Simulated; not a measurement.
Q: SnTe (rock salt, Fm-3m) is relaxed with plane-wave PAW PBE. What lattice parameters of the conventional cell result?

A: a = 6.409 Å.

Q: Is it a metal or does it have a gap at this level?

A: A gap of 0.05 eV, direct.

Measured, for comparison: gap (eV) 0.30 [bulk gap, ARPES or transport; 0 K or low temperature; 4 K; as given in Yoichi Ando, Journal of the Physical Society of Japan (2013), arXiv:1304.5693] against 0.05; a (Å) 6.316 [room temperature; as given in Ayanesh Maiti, Ankita Singh, Kartik K. Iyer et al., Applied Physics Letters (2022), arXiv:2109.01420] against 6.409. The calculation is for a static lattice.

Symmetry was held in the PBE relaxation. At this level the phase is dynamically unstable (imaginary phonons). Spin–orbit coupling is left out.

Potentials: the later of the program's two PAW sets.
